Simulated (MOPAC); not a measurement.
# PM6-D3H4 run of C2H3N (acetonitrile)

Wanted: a structure relaxation of C2H3N (acetonitrile). 

The results are computed with MOPAC 23.2.5.

9 further runs of the same task are left out: 9 set aside as unsound or not needed.

**What was measured.**

NIST CCCBDB quotes, for the gas: dipole moment 3.92 D.

CRC Handbook of Chemistry and Physics quotes, for the gas at 298.15 K: heat of formation 17.7 kcal/mol.

The results are compared with them further down.

## Step 1: The structure to begin with

C2H3N has 6 atoms, charge 0, and is taken as a singlet. As SMILES, `CC#N`. All atoms were displaced at random from a relaxed shape. The run starts from this shape.

Bond lengths: C1–C2 1.433 Å, C2–N3 1.151 Å, C1–H4 1.088 Å, C1–H5 1.085 Å, C1–H6 1.079 Å. Angles: C1–C2–N3 177.9°, C2–C1–H4 109.4°, C2–C1–H5 108.8°, C2–C1–H6 110.3°, H4–C1–H5 108.4°, H4–C1–H6 109.4°, H5–C1–H6 110.5°.

## Step 2: A geometry optimisation at PM6-D3H4

Input file job.mop:

```
cycles=300 charge=0 precise disp gradients gnorm=0.01 pm6-d3h4 aux(precision=9) threads=1
job C2H3N

C -0.287475 1 0.333341 1 -0.194279 1
C 0.542667 1 -0.645104 1 0.442770 1
N 1.214497 1 -1.450997 1 0.917101 1
H 0.107909 1 0.553131 1 -1.183483 1
H -1.286412 1 -0.075363 1 -0.307212 1
H -0.313209 1 1.239569 1 0.390356 1
```

The run is started by

```
$ mopac job.mop
```

job.out:

```text
MOPAC v23.2.5
PM6-D3H4 CALCULATION RESULTS
[...]
 *  GNORM      - EXIT WHEN GRADIENT NORM DROPS BELOW 0.010
[...]
           Empirical Formula: C2 H3 N  =     6 atoms
      MOLECULAR POINT GROUP   :   C1
[...]
 CYCLE:     1 TIME:   0.008 TIME LEFT:  2.00D  GRAD.:    51.680 HEAT:  27.05953
[...]
 CYCLE:    20 TIME:   0.008 TIME LEFT:  2.00D  GRAD.:     0.008 HEAT:  25.27929
[...]
     SCF FIELD WAS ACHIEVED
[...]
                              SUM =         25.27929 KCAL/MOL = FINAL HEAT OF FORMATION
          TOTAL ENERGY            =       -464.68715 EV
          ELECTRONIC ENERGY       =      -1180.02427 EV
          CORE-CORE REPULSION     =        715.33713 EV
          COSMO AREA              =         82.00 SQUARE ANGSTROMS
          COSMO VOLUME            =         63.38 CUBIC ANGSTROMS
          GRADIENT NORM           =          0.00842          =       0.00344 PER ATOM
          IONIZATION POTENTIAL    =         12.740747 EV
          HOMO LUMO ENERGIES (EV) =        -12.741  1.353
          NO. OF FILLED LEVELS    =          8
          MOLECULAR WEIGHT        =         41.0524         POINT GROUP:  C3v
[...]
                             CARTESIAN COORDINATES
   1    C       -0.289658135     0.331232142    -0.200314545
   2    C        0.550049454    -0.659832720     0.430263417
   3    N        1.222396764    -1.453439254     0.935281497
   4    H        0.110040874     0.582304196    -1.217554848
   5    H       -1.334273859    -0.062367817    -0.307297882
   6    H       -0.314876665     1.264629663     0.420748358
           Empirical Formula: C2 H3 N  =     6 atoms
      MOLECULAR POINT GROUP   :   C3v
[...]
              NET ATOMIC CHARGES AND DIPOLE CONTRIBUTIONS
  ATOM NO.   TYPE          CHARGE      No. of ELECS.   s-Pop       p-Pop
    1          C          -0.449159        4.4492     1.07999     3.36917
    2          C           0.106698        3.8933     1.12386     2.76945
    3          N          -0.231493        5.2315     1.81138     3.42011
    4          H           0.191318        0.8087     0.80868
    5          H           0.191318        0.8087     0.80868
    6          H           0.191318        0.8087     0.80868
 DIPOLE           X         Y         Z       TOTAL
 POINT-CHG.    -1.867     2.203    -1.402     3.210
 HYBRID        -0.333     0.393    -0.250     0.572
 SUM           -2.199     2.596    -1.652     3.782
[...]
 * JOB ENDED NORMALLY *
[...]
```

Run time: 0.08 s. Hardware: 1 thread of Arm Neoverse N1, shared host.

Steps, from the record of the run:

| step | energy from the first frame kept (eV) | largest force (eV/Å) |
| --- | --- | --- |
| 0 | 0.0000 | 1.2678 |
| 1 | -0.0536 | 1.7307 |
| 2 | -0.0560 | 1.8128 |
| 3 | -0.0723 | 0.3470 |
| 4 | -0.0747 | 0.2475 |
| 5 | -0.0759 | 0.1429 |
| 6 | -0.0763 | 0.2088 |
| 7 | -0.0769 | 0.0472 |
| 8 | -0.0770 | 0.0297 |
| 9 | -0.0770 | 0.0184 |
| 10 | -0.0771 | 0.0192 |
| 11 | -0.0772 | 0.0123 |
| 12 | -0.0772 | 0.0067 |
| 13 | -0.0772 | 0.0049 |
| 14 | -0.0772 | 0.0024 |
| 15 | -0.0772 | 0.0011 |
| 16 | -0.0772 | 0.0010 |
| 17 | -0.0772 | 0.0007 |
| 18 | -0.0772 | 0.0005 |
| 19 | -0.0772 | 0.0002 |

After the run. Bond lengths: C1–C2 1.444 Å, C2–N3 1.156 Å, C1–H4 1.121 Å, C1–H5 1.121 Å, C1–H6 1.121 Å. Angles: C1–C2–N3 180.0°, C2–C1–H4 110.0°, C2–C1–H5 110.0°, C2–C1–H6 110.0°, H4–C1–H5 108.9°, H4–C1–H6 108.9°, H5–C1–H6 108.9°.

## Step 3: What came out

At PM6-D3H4:

| quantity | value |
| --- | --- |
| total energy at the end | -17.07694 Eh |
| dipole moment | 3.78 D |
| HOMO energy | -12.74 eV |
| LUMO energy | 1.35 eV |
| HOMO–LUMO gap | 14.09 eV |
| dispersion energy | -0.91 kJ/mol |
| heat of formation | 25.3 kcal/mol |

At the final geometry: Bond lengths: C1–C2 1.444 Å, C2–N3 1.156 Å, C1–H4 1.121 Å, C1–H5 1.121 Å, C1–H6 1.121 Å. Angles: C1–C2–N3 180.0°, C2–C1–H4 110.0°, C2–C1–H5 110.0°, C2–C1–H6 110.0°, H4–C1–H5 108.9°, H4–C1–H6 108.9°, H5–C1–H6 108.9°. The optimisation took 19 steps and changed the energy by -0.077 eV. Experiment gives 3.92 D for the dipole moment (NIST CCCBDB), so the computed value is 0.14 D (4 %) too low. The measured heat of formation at 298 K is 17.7 kcal/mol (CRC Handbook of Chemistry and Physics); the method is off by +7.6 kcal/mol.
